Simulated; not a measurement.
Zinc-blende HgSe

All values below come from r²SCANh (PAW).

Run with plane-wave cutoff 520 eV, 8×8×8 k mesh, Fermi–Dirac smearing 0.01 eV, scalar-relativistic PAW data made under PBE.

Cell: relaxed at this level.

```
Quantity                                           Result
------------------------------------------  -------------
volume per atom                             29.27 Å³/atom
bulk modulus                                     52.4 GPa
lattice constant a                                6.164 Å
band gap                                    zero (no gap)
pressure derivative B′ of the bulk modulus            4.9
```

Measured, for comparison: equilibrium volume per atom 28.16 Å³/atom, lattice constant a 6.085 Å (293 K, not corrected to a static lattice; as tabulated in Cardona et al. (2009), arXiv:0908.2634); bulk modulus 50 GPa (temperature not stated, not corrected to a static lattice, our sources range from 48.5 to 51.6; as tabulated in Toher et al. (2017), arXiv:1611.05714). Computed (rounded) less measured: equilibrium volume per atom +3.9 %, bulk modulus +5 % (+2 % to +8 % over the range), lattice constant a +1.3 %. A static lattice is as a rule a little smaller and stiffer than an uncorrected measurement, which narrows the difference in the bulk modulus and would widen misses of the other sign.

Spin–orbit coupling is not included; it can open a gap where bands touch, and shift volumes and moduli.

The computed numbers hold no vibrational or temperature effects.
